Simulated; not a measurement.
Question: KTaO₃ (cubic perovskite, Pm-3m) is relaxed with the unnamed program at the HSE06 level (PAW). What lattice parameters of the conventional cell result?

Answer: a = 3.985 Å.

Question: Is it a metal or does it have a gap at this level?

Answer: A gap of 3.60 eV, indirect.

Measured, for comparison: gap (eV) 3.64 [indirect; temperature not stated; as given in Burak Himmetoglu, Anderson Janotti, Journal of Physics Condensed Matter (2016), arXiv:1601.06205] against 3.60 (3.45 with spin–orbit coupling). The calculation is for a static lattice.

The HSE06 relaxation kept the symmetry of its start. No spin polarisation was allowed. The hybrid was solved on a coarse mesh, the path and, where they were found, the r²SCAN edge points; its band edges are the extreme levels among these. Scalar-relativistic: spin–orbit coupling is off unless named, which matters more the heavier the elements.

Potentials: the earlier of the program's two PAW sets. The files were generated under PBE; for other functionals the program regenerates the frozen cores, and for LDA and PBEsol the local potential too.
